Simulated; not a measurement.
With PBE in a plane-wave PAW code, Al2Se3 in the monoclinic phase (Cc; Pearson symbol mS20) relaxes to a = 11.954 Å, b = 6.842 Å, c = 7.432 Å, β = 121.0°. Al on 4a has 4 nearest neighbours from 2.33 Å (tetrahedral); Al on 4a has 4 nearest neighbours from 2.34 Å (tetrahedral); Se on 4a has 2 nearest neighbours from 2.33 Å (bent); Se on 4a has 3 nearest neighbours from 2.46 Å (trigonal pyramidal). Its formation energy from the elements is -0.84 eV/atom, with no fitted shifts.

It is gapped at this level: 1.80 eV (smallest direct gap 1.82 eV).

Measured, for comparison: gap (eV) 3.10 [compiled measured gap; temperature not stated; as given in Manish Kothakonda, Aaron D. Kaplan, Eric B. Isaacs et al., ACS Materials Au (2022), arXiv:2208.02841] against 1.80 (no spin–orbit coupling). The calculation is for a static lattice.

The workflow started from a Materials Project entry (that database holds measured and hypothetical structures alike); the Crystallography Open Database files this formula in space group No. 9, but the cells were not matched. Whether it is the stable phase at ambient conditions was not checked. Symmetry was held in the PBE relaxation; its stability against distortions is not shown here. The references are the lowest solids computed at this level, not always the standard phases. Scalar-relativistic: spin–orbit coupling is off unless named, which matters more the heavier the elements.

Potentials: the later of the program's two PAW sets.
